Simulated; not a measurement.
With PBEsol in a plane-wave PAW code, Pd in the fcc (Cu type) structure (Fm-3m) relaxes to a = 3.875 Å. Pd has 12 nearest neighbours from 2.74 Å (cuboctahedral).

Electronic character: metallic (no gap). Gap from PBEsol with spin–orbit coupling: none (metallic). The magnetic state found is non-magnetic (starting moments vanished).

An equation-of-state fit gives a bulk modulus of 205 GPa. The relaxed-ion elastic constants in GPa are C11 = 250, C12 = 183, C44 = 87.8. The elastic constants imply a Debye temperature near 304 K.

Measured, for comparison: a (Å) 3.876 [static lattice; 0 K; as given in Daniel Mejia-Rodriguez, S. B. Trickey, Physical review. B. (2018), arXiv:1807.09216] against 3.875; B₀ (GPa) 195 [static lattice; 0 K; as given in Vázquez-Parga, Fernández-Martínez, Viñes, J. Chem. Theory Comput. (2023), doi:10.1021/acs.jctc.3c00612] against 205; C11 (GPa) 234 [0 K or low temperature; 0 K; as given in Cristiano Malica, Andrea Dal Corso, Journal of Physics Condensed Matter (2021), arXiv:2109.00459] against 250. The calculation is for a static lattice.

The cell was relaxed with PBEsol under the symmetry of its start. The workflow began spin-polarised and lost its moments. The cell computed holds one magnetic atom, so no antiferromagnetic order was within reach. As this level gives no gap, shear constants depend on the k-mesh and smearing (Fermi–Dirac, 0.1 eV here). On the denser mesh and wider smearing of the elastic run this cell carries a stress of 0.4 GPa. Scalar-relativistic: spin–orbit coupling is off unless named, which matters more the heavier the elements.

Potentials: the earlier of the program's two PAW sets. The files were generated under PBE; for other functionals the program regenerates the frozen cores, and for LDA and PBEsol the local potential too.
